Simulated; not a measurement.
Rh (fcc (Cu type)): measured values beside static-lattice DFT from the program (plane waves, PAW), each functional on its own relaxed cell.

Basis and source of the measured values:
- a, V: static lattice; 0 K; static lattice: zero-point anharmonic expansion removed; as given in Daniel Mejia-Rodriguez, S. B. Trickey, Physical review. B. (2018), arXiv:1807.09216
- B₀: static lattice; 0 K; corrected for temperature and zero-point phonon effects; as given in H. Levämäki, M. P. J. Punkkinen, K. Kokko et al., Physical Review B (2014), arXiv:1402.3671
- C11, C12, C44: temperature not stated; as given in Michael J. Mehl, Dimitrios A. Papaconstantopoulos, Physical review. B, Condensed matter (1996), arXiv:mtrl-th/9602003

```tsv
quantity	measured	LDA	PBE	PBE+D3(BJ)	PBEsol	r²SCAN	r²SCAN+D4
a (Å)	…	3.754	3.830	3.793	3.780	3.800	3.788
V (Å³/atom)	…	13.23	14.05	13.65	13.50	13.72	13.59
B₀ (GPa)	…	317	257	281	295	–	292
C11 (GPa)	…	499	409	448	468	–	460
C12 (GPa)	…	226	181	198	209	–	208
C44 (GPa)	…	221	183	205	210	–	204
```

Problem. What belongs in the gaps?

Solution. 
- a (Å), measured: 3.794
- V (Å³/atom), measured: 13.65
- B₀ (GPa), measured: 271
- C11 (GPa), measured: 413
- C12 (GPa), measured: 194
- C44 (GPa), measured: 184

Errors where the measurement is reduced to the static lattice: a: LDA -1.1 %, PBE 1.0 %, PBE+D3(BJ) 0.0 %, PBEsol -0.4 %, r²SCAN 0.2 %, r²SCAN+D4 -0.2 %; V: LDA -3.1 %, PBE 2.9 %, PBE+D3(BJ) 0.0 %, PBEsol -1.1 %, r²SCAN 0.5 %, r²SCAN+D4 -0.5 %; B₀: LDA 17.1 %, PBE -5.2 %, PBE+D3(BJ) 3.8 %, PBEsol 9.0 %, r²SCAN+D4 7.7 %.

Where the basis is not the static lattice, differences also hold thermal and zero-point effects, which the calculations leave out.

All cells were relaxed under the symmetry of their starts (and spin orders); stability against distortions was not tested throughout. Rows with no word on spin ran without spin polarisation. Scalar-relativistic: spin–orbit coupling is off unless named, which matters more the heavier the elements.

Potentials: the earlier of the program's two PAW sets. The files were generated under PBE; for other functionals the program regenerates the frozen cores, and for LDA and PBEsol the local potential too.

The program is a plane-wave DFT code.
